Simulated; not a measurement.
# BN (triplet): trial inputs and their diagnosis at distance B1–N2 = 1.167 Å

2 inputs are run for BN (triplet) as typed; the log has to tell whether the result can be used and what must change.

The runs use an electronic-structure code, Gaussian basis; the settings change from run to run.

12 further runs of the same task are left out: 11 that didn't finish, 1 set aside as unsound or not needed.

**1. What is computed**

The geometry derives from a PBE0/def2-TZVP stationary point (not a proven minimum). One bond is set to the value named and the two fragments are kept rigid.

2 atoms, charge 0, spin multiplicity 3.

Atoms are counted from 1 here; the program's logs count them from 0.

Bond lengths: B1–N2 1.167 Å.

**2. Attempt 1**

in.yaml

```yaml
crystal:
  periodic: [false, false, false]
  atoms:
    - {symbol: B, position_ang: [0.000000, 0.000000, 0.000000]}
    - {symbol: N, position_ang: [0.000000, 0.000000, 1.167000]}
basis:
  gaussian: {orbitals: 6-31G}
magnetization: {spin_polarized: true, initial_magnetization: 6}
hamiltonian: {xc: {name: PBE}}
correlation: {method: ccsdt_q, electrons: outside_noble_gas, diis_vectors: 2}
```

Launch:

```console
$ dft run in.yaml --threads 1 --pin off --events-out ev --progress --plain --max-ram 2393MiB
```

The program printed (excerpt; [...] marks lines left out):

```text
Functional definition: PBE
  name "PBE"
  cite "Perdew, Burke & Ernzerhof, Phys. Rev. Lett. 77, 3865 (1996) doi:10.1103/PhysRevLett.77.3865"
  parent pbe
[...]
406 factors; integrals over basis functions are off by at most 6.8e-8 eV
[...]
mean field -2141.39791690 eV, -78.6949219545 hartree, gradient 1.7e-6 eV, S^2 12.000813; 0 other end points of the search recorded, 0 dependent functions left out
2 core orbitals not correlated: weight in the atoms' cores, before any rotation towards them, 1.000 or more for the frozen orbitals, at most 0.000 for the correlated occupied ones
reference -2136.34617081 eV, -78.5092737098 hartree; 7, 1 occupied and 9, 15 virtual orbitals, 406 factors
second order -0.95477525 eV of doubles, -0.03989557 eV of singles
cycle   1  -1.20041596 eV  change   -2.1e-1 eV  update   3.2e-2
[...]
cycle  11  -1.30454378 eV  change    4.9e-7 eV  update   3.6e-7
perturbative correction 0.00012557 eV, 0.0000046148 hartree
Total energy: -2137.65058902 eV, -78.5572101949 hartree
```

It took 1.5 s on 1 thread of Arm Neoverse V2, shared host.

What is wrong: The run converged, which proves nothing about the input. Far too many unpaired electrons are asked for. Its energy belongs to the state of multiplicity 7, not to the triplet that was meant. To mend it, set initial_magnetization to that of the wanted state.

**3. Attempt 2**

in.yaml

```yaml
crystal:
  periodic: [false, false, false]
  atoms:
    - {symbol: B, position_ang: [0.300000, 0.300000, 1.167000]}
    - {symbol: N, position_ang: [0.000000, 0.000000, 1.167000]}
basis:
  gaussian: {orbitals: def2-SVPD, fitting: {mean_field: def2-universal-jkfit}}
magnetization: {spin_polarized: false, initial_magnetization: 2}
hamiltonian: {xc: {name: PBE0}}
correlation: {method: ccsdt, electrons: valence}
accuracy: high
scf: {lower_state_search: light}
```

Same command.

The program printed (excerpt; [...] marks lines left out):

```text
Functional definition: PBE0
  name "PBE0"
  cite "Adamo & Barone, J. Chem. Phys. 110, 6158 (1999) doi:10.1063/1.478522"
  cite "Perdew, Burke & Ernzerhof, Phys. Rev. Lett. 77, 3865 (1996) doi:10.1103/PhysRevLett.77.3865"
  parent pbe
[...]
152 factors; integrals over basis functions are off by at most 1.9e-1 eV
[...]
mean field -1966.38911711 eV, -72.2634671875 hartree, gradient 2.4e-8 eV, S^2 2.000000; 1 other end points of the search recorded, 0 dependent functions left out
[...]
2 core orbitals not correlated: weight in the atoms' cores, before any rotation towards them, 0.995 or more for the frozen orbitals, at most 0.001 for the correlated occupied ones
reference -1957.85932753 eV, -71.9500032021 hartree; 5, 3 occupied and 33, 35 virtual orbitals, 152 factors
second order -3.28527811 eV of doubles, -0.10835461 eV of singles
cycle   1  -3.71151417 eV  change   -3.2e-1 eV  update   3.1e-2
[...]
cycle  18  -3.84978355 eV  change  -3.9e-10 eV  update  6.9e-10
Total energy: -1961.70911109 eV, -72.0914801383 hartree
```

It took 6 s on 1 thread of Arm Neoverse V2, shared host.

Diagnosis: The run converged, which proves nothing about the input. One atom lies on top of another. The shortest distance is 0.42 Å, against 1.17 Å in the geometry of step 1. Its energy belongs to another geometry. Cure: restore its position.

**4. How the runs ended**

| attempt | level | ended | cause | time |
| --- | --- | --- | --- | --- |
| 1 | CCSDT(Q)/6-31G | converged | far too many unpaired electrons are asked for | 1.5 s |
| 2 | CCSDT/def2-SVPD | converged | one atom lies on top of another | 6 s |

2 converged. The input that converges on a wrong geometry or spin is the dangerous one: no error points at it, so geometry and ⟨S²⟩ have to be checked.
